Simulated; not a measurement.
Wurtzite ZnO: PBE at its full settings (plane-wave cutoff 520 eV, 12×12×8 k mesh (along the axes of the cell as run), Fermi–Dirac smearing 0.01 eV, scalar-relativistic PAW data made under PBE) and at cheaper ones, in a cell of 4 atoms with Γ-centred meshes.

```tsv
level and setting	lattice constant a (Å)	lattice parameter c (Å)	bulk modulus B0 (GPa)
PBE	3.279	5.293	129
PBE (Γ point alone)	2.163	14.934	10.3
PBE (2×2×2 k mesh)	3.338	5.154	122
PBE (4×4×4 k mesh)	3.281	5.287	129
PBE (6×6×6 k mesh)	3.279	5.292	129
PBE (Fermi-Dirac smearing of 0.3 eV)	3.279	5.296	129
```

Largest shifts from the full settings: lattice constant a -34 % (PBE (Γ point alone)), against a difference of +0.95 % of the full result from the reference 3.248 Å (measured, 4 K, zero-point motion not removed; as tabulated in arXiv:1206.3780); lattice parameter c +182 % (PBE (Γ point alone)), against a difference of +1.71 % of the full result from the reference 5.204 Å (measured, 4 K, zero-point motion not removed; as tabulated in arXiv:1206.3780); bulk modulus -92 % (PBE (Γ point alone)), against a difference of -9.8 % of the full result from the reference 143 GPa (measured, temperature not stated, not corrected to a static lattice; as tabulated in Toher et al. (2017), arXiv:1611.05714).

With the Γ point alone, the relaxation destroys the wurtzite structure: the cell collapses in the plane and stretches along c until the tetrahedral Zn–O bonding is lost. That row's lattice parameters and bulk modulus are artefacts of the missing k-points and don't describe wurtzite ZnO.

The full settings aren't shown to be converged themselves.

Caveats: the gap of the solid is closed in this run (PBE (Γ point alone)). The program's density-functional and Hartree–Fock values are scalar-relativistic unless marked +SOC, with PAW data made under PBE.

Run with cheap settings on purpose, which may leave them unconverged: PBE (2×2×2 k mesh), PBE (4×4×4 k mesh), PBE (6×6×6 k mesh), PBE (Fermi-Dirac smearing of 0.3 eV), PBE (Γ point alone).

The program is a code for electronic structure.
